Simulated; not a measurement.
## Enthalpy of formation of some silicides

Method: BLYP in the unnamed code (PAW). References are measured values at room or unstated temperature, uncorrected unless marked, so that the deviations hold thermal and zero-point effects besides the level's error.

Values in eV/atom.

```tsv
solid	reference	BLYP	deviation (eV/atom)
A15 Mo3Si	-0.324	-0.156	+0.168
ZrSi2 (Cmcm, No. 63)	-0.625	-0.421	+0.204
C11b MoSi2	-0.496	-0.125	+0.371
antifluorite Mg2Si	-0.269	-0.244	+0.025
fluorite CoSi2	-0.362	-0.220	+0.142
B20 (FeSi-type) FeSi	-0.400	-0.213	+0.187
B20 (FeSi-type) RuSi	-0.602	-0.393	+0.209
A15 V3Si (cubic form, which distorts at low temperature)	-0.481	-0.313	+0.168
B20 (FeSi-type) CoSi	-0.511	-0.291	+0.220
C11b WSi2	-0.283	0.019	+0.302
```

Over these 10 solids the mean deviation is +0.200 eV/atom, the mean absolute deviation 0.200 eV/atom (median 0.196 eV/atom), and the worst case C11b MoSi2 at +0.371 eV/atom; the value is above the reference in 10 of 10 cases.

Spin–orbit coupling is left out, also for the solids with elements from indium on (C11b WSi2); its size isn't shown.

Formation is from the elements' reference phases, gases as molecules.

Differences are worked out from the printed values.

Each level is taken at its own relaxed cell. Caveats: symmetry holds this phase in the static calculation, where it need not be a minimum (A15 V3Si); the relaxation could not lower the start's symmetry, so the cell can be a saddle point above a distorted one (ZrSi2). The unnamed code's density-functional and Hartree–Fock values are scalar-relativistic unless marked +SOC, with PAW data made under PBE.

The unnamed code's runs of these crystals have no spin polarisation.

Not in this set, of the silicides and borides with a reference value in our tables and a result at some level: 46 for no value at BLYP (not run, a failed fit, an unstable or unbound cell, or a value held back for tests); 17 for a reference of another kind, counted apart. These can be a level's best or worst cases. At least 8 more with a reference value are held back for tests. Solids without a released value at any level aren't counted. Sums of energies from LAMMPS, tight-binding programs and other DFT programs aren't taken. Layered and molecular crystals are counted apart.

References as tabulated in Wang et al. (2021), doi:10.1038/s41598-021-94550-5; the CRC Handbook.

The unnamed code is a quantum-chemistry and plane-wave program.
